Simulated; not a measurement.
Antifluorite Mg₂Sn

Level of theory: r²SCAN-D4 (plane waves, PAW).

Settings: plane-wave cutoff 500 eV, 14×14×14 k mesh, Fermi–Dirac smearing 0.1 eV, scalar-relativistic PAW data made under PBE.

Cell (relaxed at this level):

```yaml
crystal:
  lattice:
    - [0.00000, 3.36944, 3.36944]
    - [3.36944, 0.00000, 3.36944]
    - [3.36944, 3.36944, 0.00000]
  atoms:
    - { symbol: Mg, position: [0.25000, 0.25000, 0.25000] }
    - { symbol: Mg, position: [0.75000, 0.75000, 0.75000] }
    - { symbol: Sn, position: [0.00000, 0.00000, 0.00000] }
```

```yaml
band_gap: 0.22 eV (under three smearing widths, so not firm)
```

Measured, for comparison: band gap 0.36 eV (temperature not stated, no zero-point or thermal correction, indirect, Γ–X; as tabulated in Ryu et al. (2019), arXiv:1905.06140).

Spin–orbit coupling is not included.

Static lattice: no zero-point or thermal effects.

Computing time: around 28 core-seconds (rough).
